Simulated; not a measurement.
PbO in space group P4/nmm (No. 129; Pb on 2c, O on 2a), PBE+D3(BJ) in a plane-wave PAW code, all energies at zero smearing, with the estimated change up to a 700 eV cutoff added, with one set of potentials and settings (totals compare only within such a set). Cell of 4 atoms (2 Pb, 2 O): -24948.044 eV.

| element | reference phase | E (eV/atom) |
|---|---|---|
| Pb | Fm-3m, 1 atoms in the cell | -11906.8168 |
| O | C2/m, 4 atoms in the cell, spin-polarised | -565.0488 |

Formation energy per atom, worked out: (-24948.044 − 2×(-11906.8168) − 2×(-565.0488))/4 = -1.078 eV/atom (-104 kJ per mol of atoms), at 0 K, without zero-point energy or fitted corrections.

Measured, for comparison: ΔH_f (eV/atom) -1.14 [room temperature; 298 K; as given in arXiv:1811.08952] against -1.08. The calculation is for a static lattice.

The cell was relaxed with PBE+D3(BJ) under the symmetry of its start; phonons on a q-mesh show no instability. The references are the lowest solids computed at this level, not always the standard phases (solids in place of the gases). Scalar-relativistic: spin–orbit coupling is off unless named, which matters more the heavier the elements.

Potentials: the later of the program's two PAW sets.
